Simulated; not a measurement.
ZnAu (CsCl type, Pm-3m), plane-wave PAW LDA, all energies at zero smearing, with the estimated change up to a 700 eV cutoff added, with one set of potentials and settings (totals compare only within such a set). Cell of 2 atoms (1 Au, 1 Zn): -16111.663 eV.

```json
[
 {"element": "Au", "reference phase": "Fm-3m, 1 atoms in the cell", "E (eV/atom)": "-12864.9550"},
 {"element": "Zn", "reference phase": "P6_3/mmc, 2 atoms in the cell", "E (eV/atom)": "-3246.2618"}
]
```

Formation energy per atom, worked out: (-16111.663 − 1×(-12864.9550) − 1×(-3246.2618))/2 = -0.223 eV/atom (-22 kJ per mol of atoms), at 0 K, without zero-point energy or fitted corrections.

Measured, for comparison: ΔH_f (eV/atom) -0.23 [temperature not stated; as given in Niraj K. Nepal, Santosh Adhikari, Bimal Neupane et al., Physical review. B. (2020), arXiv:2007.11150] against -0.22. The calculation is for a static lattice.

The LDA relaxation kept the symmetry of its start; of distortions, only those at the zone centre were tested. The references are the lowest solids computed at this level, not always the standard phases. Spin–orbit coupling is left out wherever it is not named.

Potentials: the later of the program's two PAW sets.
